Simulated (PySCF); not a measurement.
# C₃H₂O: fields and orbitals

For C₃H₂O, the scripts below pull one bond apart with RHF, UHF and CASSCF and see where an electron leaves and enters.

Computed with PySCF 2.14.0. Level: levels as typed in each script, gas phase, geometry from GFN2-xTB.

## (1) Starting geometry

SMILES `O=C1C=C1`, 6 atoms, charge 0, spin multiplicity 1.

Bond lengths: O1–C2 1.189 Å, C2–C3 1.431 Å, C2–C4 1.431 Å, C3–C4 1.349 Å, C3–H5 1.067 Å, C4–H6 1.067 Å. Angles: O1–C2–C3 151.9°, O1–C2–C4 151.9°, C3–C2–C4 56.2°, C2–C3–C4 61.9°, C2–C3–H5 153.3°, C4–C3–H5 144.8°, C2–C4–C3 61.9°, C2–C4–H6 153.3°, C3–C4–H6 144.8°.

Geometry (Å):

```
O    -1.5247    0.0000    0.0000
C    -0.3353    0.0001    0.0000
C     0.9270   -0.6746    0.0000
C     0.9271    0.6745    0.0000
H     1.5425   -1.5468    0.0000
H     1.5425    1.5468    0.0000
```

## (2) Stretching a bond (6-311+g**)

The input, input.py:

```python
import numpy as np
from pyscf import gto, scf, mcscf

mol = gto.M(atom='''
O     -1.52473    -0.00002     0.00000
C     -0.33526     0.00007     0.00000
C      0.92703    -0.67459     0.00000
C      0.92706     0.67455     0.00000
H      1.54245    -1.54682     0.00000
H      1.54251     1.54675     0.00000
''', basis='6-311+g**', charge=0, spin=0, verbose=4)
# stretch the bond between atoms 1 and 2, from long to short, fragments rigid
a, b, move = 0, 1, [1, 2, 3, 4, 5]
xyz = mol.atom_coords(unit='Angstrom')
u = xyz[b] - xyz[a]
r0 = np.linalg.norm(u)
rows, last, dm_u = [], None, None
for r in [3.5, 2.75, 2.25, 1.94, 1.69, 1.5, 1.37, 1.25, 1.15]:
    new = xyz.copy()
    new[move] += u / r0 * (r - r0)
    m = mol.set_geom_(new, unit='Angstrom', inplace=False)
    rhf = scf.RHF(m).density_fit(auxbasis='def2-universal-jkfit').run()
    uhf = scf.UHF(m).density_fit(auxbasis='def2-universal-jkfit').newton()
    if dm_u is None:
        c = rhf.mo_coeff
        h = m.nelectron // 2 - 1
        ca, cb = c.copy(), c.copy()
        ca[:, h], cb[:, h] = (c[:, h] + c[:, h + 1]) / 2**.5, (c[:, h] - c[:, h + 1]) / 2**.5
        dm_u = np.array([x[:, :h + 1] @ x[:, :h + 1].T for x in (ca, cb)])
    uhf.kernel(dm0=dm_u)
    for _ in range(3):
        c, _, stable, _ = uhf.stability(return_status=True)
        if stable:
            break
        uhf.kernel(c, uhf.mo_occ)
    dm_u = uhf.make_rdm1()
    mc = mcscf.CASSCF(rhf, 4, 4)
    mc.natorb = True
    mc.fix_spin_(ss=0)
    guess = mcscf.addons.make_natural_orbitals(uhf)[1] if last is None else mcscf.project_init_guess(mc, last.mo_coeff, last.mol)
    mc.kernel(guess)
    last = mc
    act = slice(mc.ncore, mc.ncore + mc.ncas)
    print('r %.3f  RHF %.6f  UHF %.6f  <S^2> %.3f  CASSCF %.6f  occupations' % (r, rhf.e_tot, uhf.e_tot, uhf.spin_square()[0], mc.e_tot), mc.mo_occ[act].round(4))
    rows.append((new, rhf.e_tot, uhf.e_tot, uhf.spin_square()[0], mc.e_tot, mc.mo_occ[act], mc.mo_coeff[:, act], dm_u[0] - dm_u[1], rhf.converged and uhf.converged and mc.converged))
    np.savez('result.npz', **{k: [row[i] for row in rows] for i, k in enumerate('xyz rhf uhf s2 cas occ c spin ok'.split())})
```

Launch:

```
$ OMP_NUM_THREADS=1 python input.py
```

## (4) Removing and adding an electron (PBE0/6-311+g**)

The input, input.py:

```python
import numpy as np
from pyscf import gto, scf, dft
from pyscf.scf import atom_ks, atom_hf
from scipy.linalg import block_diag

def solve(mol, dm0=None, hcore=None):
    mf = (dft.UKS if mol.spin else dft.RKS)(mol, xc='pbe0')
    mf.grids.level = 3
    mf = mf.density_fit(auxbasis='def2-universal-jkfit')
    mf.conv_tol, mf.max_cycle = 1e-8, 80
    if hcore is not None:
        mf.get_hcore = lambda *args: hcore
    mf.kernel(dm0)
    if not mf.converged:
        mf = mf.newton().run(mf.mo_coeff, mf.mo_occ, max_cycle=30)
    assert mf.converged, 'SCF not converged'
    return mf

mol = gto.M(atom='''
O     -1.52473    -0.00002     0.00000
C     -0.33526     0.00007     0.00000
C      0.92703    -0.67459     0.00000
C      0.92706     0.67455     0.00000
H      1.54245    -1.54682     0.00000
H      1.54251     1.54675     0.00000
''', basis='6-311+g**', charge=0, spin=0, verbose=4)
mf = solve(mol)
out = dict(e0=mf.e_tot, dm0=mf.make_rdm1(), c=mf.mo_coeff, occ=mf.mo_occ, eps=mf.mo_energy)
for name, dq, spin in [('cation', 1, 1), ('anion', -1, 1)]:
    ion = mol.copy().set(charge=mol.charge + dq, spin=spin).build()
    mi = solve(ion)
    if spin and dq > 0 and mol.nao < 130:
        c, _, stable, _ = mi.stability(return_status=True)
        if not stable:
            mi = solve(ion, mi.make_rdm1(c, mi.mo_occ))
    print(name, 'vertical energy change / eV', (mi.e_tot - mf.e_tot) * 27.211386)
    out.update({'e_' + name: mi.e_tot, 'dm_' + name: mi.make_rdm1(), 's2_' + name: mi.spin_square()[0], 'eps_' + name: mi.mo_energy, 'occ_' + name: mi.mo_occ})
# spherically averaged free atoms, for the promolecule
atm = atom_ks.get_atm_nrks(mol, xc='pbe0')
pro = block_diag(*[(atm[a[0]][2] * atm[a[0]][3]) @ atm[a[0]][2].T for a in mol._atom])
np.savez('result.npz', pro=pro, **out)
```

(Steps that only read results are left out.)

Before running it: what results should come out? Wanted: vertical ionisation energy.

The runs gave:

| quantity | value |
| --- | --- |
| vertical ionisation energy (PBE0/6-311+g**) | 9.55 eV |

What this shows: The ionisation energy from two SCF runs, 9.55 eV, lies 2.5 eV above −ε(HOMO) = 7.07 eV of the same level, PBE0/6-311+g**, since self-interaction lifts this functional's HOMO. The geometry was not optimised at these levels.

**Sources of the measured values.**

Millimetre and submillimetre rotational spectroscopy of the gas gives, for the main isotopolog in its ground vibrational state, A₀ = 32040.6859 ± 0.0005 MHz and B₀ = 7825.00076 ± 0.00005 MHz [1]. These constants, like those below, refer to Watson's S reduction, and the uncertainties are one standard deviation [1].

Millimetre spectra of samples with natural isotopic composition give B₀ = 7816.5529 ± 0.0002 MHz with ¹³C at the carbonyl carbon, 7709.4761 ± 0.0001 MHz with ¹³C at one of the CH carbons, and 7344.8771 ± 0.0003 MHz with ¹⁸O [1]. For deuterium-enriched samples, A₀, B₀ and C₀ are 28049.092 ± 0.003, 7510.3156 ± 0.0001 and 5916.1823 ± 0.0001 MHz for the singly deuterated species, and 24535.524 ± 0.001, 7254.9417 ± 0.0001 and 5591.7853 ± 0.0001 MHz for the doubly deuterated one [1].

All these constants are averaged over zero-point vibration. For the main isotopolog, the equilibrium geometry given below implies static A and B values roughly half a per cent above the measured ones, a shift that far exceeds the experimental uncertainties.

A structure fit to the rotational constants of six isotopologs, with vibrational corrections calculated by all-electron MP2, gives semi-empirical equilibrium bond lengths of 120.05 ± 0.12 pm for C=O, 142.87 ± 0.10 pm for C–C, 134.468 ± 0.004 pm for C=C and 107.85 ± 0.02 pm for C–H [1]. The ring angle at the carbonyl carbon is 56.14 ± 0.04°, and the angle between the C–C and C–H bonds at a CH carbon is 153.73 ± 0.03° [1].

This geometry can be compared directly with an optimised structure, but it is not purely experimental, and the standard deviations of the fit may not cover errors in the calculated corrections. The C=O and C–C lengths are the least certain of the four, probably because the carbonyl carbon lies near the centre of mass: ¹³C substitution there lowers B₀ by only 8.448 MHz.

The dipole moment, quoted from earlier work, is 4.39 D and lies along the a axis, which coincides with the CO bond [1].

Sources

[1] "Rotational spectroscopy of isotopic cyclopropenone, $c$-H$_2$C$_3$O, and determination of its equilibrium structure" (2021, arXiv:2102.03570)

Run times: of two timed runs behind this (inputs of 6 atoms), the shorter took 1.8 min of wall time and the longer 12 min, on one thread of Arm Neoverse V1. The hosts were shared, so the times are rough.
